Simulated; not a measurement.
# BNH₃ (doublet): correlated methods under varied settings

Aim: run BNH₃ (doublet) at one geometry under a spread of methods and options, and see what each costs and gives.

The runs use an electronic-structure code, Gaussian basis; the settings change from run to run.

19 further runs of the same task are left out: 9 that didn't finish, 10 set aside as unsound or not needed. Runs told in other sessions of the task aren't counted.

### Step 1. What is computed

The geometry is a PBE0/def2-TZVP stationary point (not a proven minimum).

5 atoms, charge 0, spin multiplicity 2.

Atoms are counted from 1 here; the program's logs count them from 0.

Bond lengths: B1–N2 1.329 Å, B1–H3 1.210 Å, B1–H4 1.203 Å, N2–H5 0.999 Å. Angles: N2–B1–H3 118.6°, N2–B1–H4 121.4°, H3–B1–H4 120.0°, B1–N2–H5 163.5°.

Coordinates:

```xyz
5
charge 0, multiplicity 2
B     0.0000    0.0246    0.7072
N     0.0000   -0.0432   -0.6198
H     0.0000    1.1152    1.2324
H     0.0000   -0.9691    1.3860
H     0.0000    0.1907   -1.5912
```

### Step 2. BCCD(T) on ROHF/def2-SVP

The input, in.yaml:

```yaml
crystal:
  periodic: [false, false, false]
  atoms:
    - {symbol: B, position_ang: [0.000000, 0.024631, 0.707241]}
    - {symbol: N, position_ang: [0.000000, -0.043245, -0.619792]}
    - {symbol: H, position_ang: [0.000000, 1.115161, 1.232352]}
    - {symbol: H, position_ang: [0.000000, -0.969115, 1.385961]}
    - {symbol: H, position_ang: [0.000000, 0.190722, -1.591212]}
basis:
  gaussian: {orbitals: def2-SVP}
magnetization: {spin_polarized: false, initial_magnetization: 1}
correlation: {method: bccd_t, electrons: outside_noble_gas, diis_vectors: 4}
accuracy: high
scf: {lower_state_search: full}
```

On the command line:

```console
$ dft run in.yaml --threads 1 --pin off --events-out ev --progress --plain --max-ram 2393MiB
```

What it wrote (excerpt; [...] marks lines left out):

```text
Functional definition: HF
  name "HF"
  cite "Fock, Z. Phys. 61, 126 (1930) doi:10.1007/BF01340294"
  parent pbe
[...]
949 factors; integrals over basis functions are off by at most 3.1e-9 eV
[...]
mean field -2198.00928077 eV, -80.7753512041 hartree, gradient 5.6e-8 eV, S^2 0.750000; 11 other end points of the search recorded, 0 dependent functions left out
[...]
determinant -2198.00928077 eV, -80.7753512041 hartree, with singles and doubles -2205.21220969 eV, -81.0400539596 hartree
determinant -2196.38737430 eV, -80.7157472406 hartree, with singles and doubles -2203.15718786 eV, -80.9645333003 hartree
2 core orbitals not correlated: weight in the atoms' cores, before any rotation towards them, 1.000 or more for the frozen orbitals, at most 0.000 for the correlated occupied ones
reference -2198.00928077 eV, -80.7753512041 hartree; 6, 5 occupied and 35, 36 virtual orbitals, 949 factors
second order -6.20689080 eV of doubles, -0.08583410 eV of singles
cycle   1  -7.18380105 eV  change    1.9e-2 eV  update   1.1e-2
[...]
cycle  23  -7.18242764 eV  change  -4.1e-10 eV  update  8.5e-10
perturbative correction -0.22098114 eV, -0.0081209073 hartree
Total energy: -2205.41268956 eV, -81.0474214588 hartree
```

It took 4.2 s on 1 thread of INTEL XEON PLATINUM 8581C at 2.10GHz, shared host.

From the report: correlation -7.4034 eV; largest double amplitude 0.06.

### Step 3. HF (ROHF)/cc-pVDZ

Changes to in.yaml since step 2:

```diff
@@ -9,6 +9,6 @@
 basis:
-  gaussian: {orbitals: def2-SVP}
+  gaussian: {orbitals: cc-pVDZ}
 magnetization: {spin_polarized: false, initial_magnetization: 1}
-correlation: {method: bccd_t, electrons: outside_noble_gas, diis_vectors: 4}
-accuracy: high
+hamiltonian: {xc: hf}
 scf: {lower_state_search: full}
+output: {forces: true, orbitals: {seedname: orbitals}}
```

Launched as before.

What it wrote (excerpt; [...] marks lines left out):

```text
Functional definition: HF
  name "HF"
  cite "Fock, Z. Phys. 61, 126 (1930) doi:10.1007/BF01340294"
  parent pbe
[...]
397 factors; integrals over basis functions are off by at most 1.1e-3 eV
[...]
mean field -2199.80040097 eV, -80.8411736572 hartree, gradient 8.7e-5 eV, S^2 0.750000; 7 other end points of the search recorded, 0 dependent functions left out
[...]
reference -2199.80040097 eV, -80.8411736572 hartree; 8, 7 occupied and 35, 36 virtual orbitals, 397 factors
Total energy: -2199.80040097 eV, -80.8411736572 hartree
Atom 0 at     0.000000     0.024631     0.707241 Å, force     0.000000     0.332767     1.925166 eV/Å
Atom 1 at     0.000000    -0.043245    -0.619792 Å, force    -0.000000    -0.213201    -2.075566 eV/Å
Atom 2 at     0.000000     1.115161     1.232352 Å, force    -0.000000    -0.079882    -0.090323 eV/Å
Atom 3 at     0.000000    -0.969115     1.385961 Å, force     0.000000    -0.026016    -0.148625 eV/Å
Atom 4 at     0.000000     0.190722    -1.591212 Å, force     0.000000    -0.013669     0.389349 eV/Å
Dipole moment:     0.000000     0.046443    -0.378017 e Å
```

Wall time 0.45 s (1 thread of INTEL XEON PLATINUM 8581C at 2.10GHz, shared host).

### Step 4. BCCD(T) on ROHF/cc-pVDZ

Changes to in.yaml since step 3:

```diff
@@ -9,6 +9,4 @@
 basis:
-  gaussian: {orbitals: cc-pVDZ}
+  gaussian: {orbitals: cc-pVDZ, point_charges: [{charge: 1.00, position_ang: [4.347, -0.035, -0.068]}]}
 magnetization: {spin_polarized: false, initial_magnetization: 1}
-hamiltonian: {xc: hf}
-scf: {lower_state_search: full}
-output: {forces: true, orbitals: {seedname: orbitals}}
+correlation: {method: bccd_t, electrons: outside_noble_gas}
```

Launched as before.

What it wrote (excerpt; [...] marks lines left out):

```text
Functional definition: HF
  name "HF"
  cite "Fock, Z. Phys. 61, 126 (1930) doi:10.1007/BF01340294"
  parent pbe
[...]
397 factors; integrals over basis functions are off by at most 1.1e-3 eV
[...]
mean field -2199.87445995 eV, -80.8438952746 hartree, gradient 1.0e-6 eV, S^2 0.750000; 3 other end points of the search recorded, 0 dependent functions left out
determinant -2199.87445995 eV, -80.8438952746 hartree, with singles and doubles -2207.10476291 eV, -81.1096040075 hartree
determinant -2198.12361995 eV, -80.7795530915 hartree, with singles and doubles -2204.90940857 eV, -81.0289262235 hartree
2 core orbitals not correlated: weight in the atoms' cores, before any rotation towards them, 1.000 or more for the frozen orbitals, at most 0.000 for the correlated occupied ones
reference -2199.87445995 eV, -80.8438952746 hartree; 6, 5 occupied and 35, 36 virtual orbitals, 397 factors
second order -6.21105741 eV of doubles, -0.08773029 eV of singles
cycle   1  -7.21136437 eV  change    1.9e-2 eV  update   1.1e-2
[...]
cycle  11  -7.20986221 eV  change   -4.0e-7 eV  update   9.6e-6
perturbative correction -0.22161326 eV, -0.0081441371 hartree
Total energy: -2207.30593542 eV, -81.1169969610 hartree
```

Wall time 1.6 s (1 thread of INTEL XEON PLATINUM 8581C at 2.10GHz, shared host).

From the report: correlation -7.4315 eV; largest double amplitude 0.07.

### Step 5. CCSD(T) on UHF/6-31++G**

Changes to in.yaml since step 4:

```diff
@@ -9,4 +9,6 @@
 basis:
-  gaussian: {orbitals: cc-pVDZ, point_charges: [{charge: 1.00, position_ang: [4.347, -0.035, -0.068]}]}
-magnetization: {spin_polarized: false, initial_magnetization: 1}
-correlation: {method: bccd_t, electrons: outside_noble_gas}
+  gaussian: {orbitals: "6-31++G**"}
+magnetization: {spin_polarized: true, initial_magnetization: 1}
+correlation: {method: ccsd_t, electrons: valence}
+accuracy: high
+output: {forces: true}
```

Launched as before.

What it wrote (excerpt; [...] marks lines left out):

```text
Functional definition: HF
  name "HF"
  cite "Fock, Z. Phys. 61, 126 (1930) doi:10.1007/BF01340294"
  parent pbe
[...]
1125 factors; integrals over basis functions are off by at most 3.2e-9 eV
[...]
mean field -2200.02144416 eV, -80.8492968447 hartree, gradient 2.0e-8 eV, S^2 0.773295; 5 other end points of the search recorded, 0 dependent functions left out
determinant -2200.02144416 eV, -80.8492968447 hartree, with singles and doubles -2207.13671161 eV, -81.1107781006 hartree
determinant -2198.36598122 eV, -80.7884597037 hartree, with singles and doubles -2205.14850524 eV, -81.0377128643 hartree
2 core orbitals not correlated: weight in the atoms' cores, before any rotation towards them, 1.000 or more for the frozen orbitals, at most 0.000 for the correlated occupied ones
reference -2200.02144416 eV, -80.8492968447 hartree; 6, 5 occupied and 48, 49 virtual orbitals, 1125 factors
second order -6.25593975 eV of doubles, -0.00000000 eV of singles
cycle   1  -7.08598788 eV  change   -3.2e-1 eV  update   2.3e-2
[...]
cycle  23  -7.11195789 eV  change  -5.7e-10 eV  update  4.1e-10
perturbative correction -0.20046358 eV, -0.0073669007 hartree
[...]
Total energy: -2207.33386563 eV, -81.1180233771 hartree
Atom 0 at     0.000000     0.024631     0.707241 Å, force     0.000000     0.057675     1.255528 eV/Å
Atom 1 at     0.000000    -0.043245    -0.619792 Å, force    -0.000000    -0.096227    -0.911498 eV/Å
Atom 2 at     0.000000     1.115161     1.232352 Å, force    -0.000000    -0.126112    -0.067578 eV/Å
Atom 3 at     0.000000    -0.969115     1.385961 Å, force    -0.000000     0.126866    -0.102124 eV/Å
Atom 4 at     0.000000     0.190722    -1.591212 Å, force    -0.000000     0.037798    -0.174329 eV/Å
Dipole moment:    -0.000000     0.069414    -0.313937 e Å
```

It took 15 s on 1 thread of INTEL XEON PLATINUM 8581C at 2.10GHz, shared host; peak memory 0.44 GiB.

From the report: ⟨S²⟩ of the determinant 0.773 (pure doublet: 0.75); correlation -7.3124 eV; T1 0.030; largest double amplitude 0.04.

### Step 6. The runs in one table

Where basis and cores are those of an earlier UCCSDT(Q)/cc-pVDZ run (-2207.2599 eV), and the records show the same count of frozen orbitals and kind of state, the miss against it is given; a blank cell means that this couldn't be shown.

```
                                          level         correlated  functions  energy (eV)  from UCCSDT(Q) (meV)    time
                       BCCD(T) on ROHF/def2-SVP  outside noble gas         43   -2205.4127                         4.2 s
                              HF (ROHF)/cc-pVDZ                            43   -2199.8004                7459.5  0.45 s
BCCD(T) on ROHF/cc-pVDZ (beside a point charge)  outside noble gas         43   -2207.3059                         1.6 s
                       CCSD(T) on UHF/6-31++G**            valence         56   -2207.3339                          15 s
```

### Step 7. What came out

```
quantity                           value
    runs                               4
quickest       HF (ROHF)/cc-pVDZ, 0.45 s
 slowest  CCSD(T) on UHF/6-31++G**, 15 s
```

Total energies in different bases, with other cores or another treatment of relativity can't be set against each other. CCSD(T) on UHF/6-31++G** took 32 times as long as HF (ROHF)/cc-pVDZ; the jobs differ in more than the method. Hartree-Fock, CASSCF and CASCI lack dynamic correlation by design.

Hardware used for the timed runs behind this: one thread of Intel Xeon Platinum 8581C. The machines were shared, and the program was a development build.
